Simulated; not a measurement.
## KI: computed property card

KI:
```xyz
2
Lattice="0.0000 3.4087 3.4087 3.4087 0.0000 3.4087 3.4087 3.4087 0.0000" Properties=species:S:1:pos:R:3 pbc="T T T"
K      0.0000     0.0000     0.0000
I      3.4087     3.4087     3.4087
```

Space group Fm-3m (No. 225), rock salt; conventional cell a = b = c = 6.817 Å, α = β = γ = 90.00°.

Method: the unnamed program at the LDA level (PAW). The cell and atoms are relaxed at this level. Other levels are named where they apply.

**Cell and energy**

```json
{
  "volume_per_atom": "39.61 Å³",
  "density": "3.48 g/cm³",
  "Formation energy from the elements (no fitted shifts)": "-1.49 eV/atom"
}
```

**Electronic structure**

```json
{
 "band_gap": "3.87 eV (direct)",
 "valence_band_maximum": "at Γ",
 "conduction_band_minimum": "at Γ",
 "electron_effective_mass": "0.30 mₑ (isotropic)",
 "Hole effective mass, band 1 of 3 at the edge": "2.2 along [100], 2.2 along [110], 1.9 along [111] (mₑ)",
 "Hole effective mass, band 2 of 3 at the edge": "2.2 along [100], 1.8 along [110], 1.9 along [111] (mₑ)",
 "Hole effective mass, band 3 of 3 at the edge": "0.37 along [100], 0.38 along [110], 0.39 along [111] (mₑ)"
}
```

**Mechanics**

```json
{
  "Bulk modulus (Birch–Murnaghan fit)": "16.0 GPa",
  "Pressure derivative B′": "5.0",
  "Elastic constants (relaxed ions, GPa)": "C11 = 40.4, C12 = 3.9, C44 = 3.6",
  "mechanical_stability": "stable (all eigenvalues of C positive)",
  "hill_bulk_and_shear_moduli": "16.0 and 7.4 GPa",
  "Young's modulus": "19.1 GPa",
  "Poisson's ratio": "0.30",
  "debye_temperature_from_the_elastic_constants": "142 K"
}
```

**Dielectric response**

```json
{
  "Electronic dielectric constant ε∞ (DFPT)": "3.12",
  "Static dielectric constant ε0 (ions relaxed, cell fixed)": "5.05",
  "Born charges (a third of the trace)": "K +1.11, I -1.11 e"
}
```

**Phonons**

```json
{
  "Highest zone-centre frequency (without LO–TO term)": "115 cm^-1",
  "zone_centre_stability": "no imaginary mode at Γ",
  "dynamical_stability_on_the_path": "stable (no imaginary branch)",
  "zero_point_energy": "15.4 meV/atom",
  "Vibrational entropy at 300 K": "51.3 J/(K·mol of atoms)"
}
```

Measured values beside these (the calculation is for a static lattice, so differences also hold thermal and zero-point effects unless the basis says static lattice):

| quantity | measured | LDA | basis and source |
|---|---|---|---|
| gap (eV) | 6.10 | 3.87 (no spin–orbit coupling) | temperature not stated; as given in arXiv:cond-mat/9809176 |
| B₀ (GPa) | 12.7 | 16.0 | 0 K or low temperature; 4 K; as given in Klaus Doll, Hermann Stoll, Physical review. B, Condensed matter (1998), arXiv:cond-mat/9801031 |
| ε∞ | 2.65 | 3.12 | room temperature; 297 K; as given in H. H. Li, Journal of Physical and Chemical Reference Data (1976), doi:10.1063/1.555536 |
| ε0 | 5.10 | 5.05 | temperature not stated; as given in Anton Stupka, Canadian Journal of Physics (2014), arXiv:1601.08107 |
| K_Hill (GPa) | 12.2 | 16.0 | temperature not stated; as given in Cormac Toher, Corey Oses, Jose J. Plata et al., Physical Review Materials (2017), arXiv:1611.05714 |
| G_Hill (GPa) | 6.0 | 7.4 | temperature not stated; as given in Cormac Toher, Corey Oses, Jose J. Plata et al., Physical Review Materials (2017), arXiv:1611.05714 |
| C11 (GPa) | 27.6 | 40.4 | temperature not stated; as given in arXiv:1811.08464 |
| C12 (GPa) | 4.5 | 3.9 | temperature not stated; as given in arXiv:1811.08464 |
| C44 (GPa) | 3.7 | 3.6 | temperature not stated; as given in arXiv:1811.08464 |

Symmetry was held in the LDA relaxation. The references are the lowest solids computed at this level, not always the standard phases. Spin–orbit coupling is left out wherever it is not named.

Potentials: the later of the program's two PAW sets.
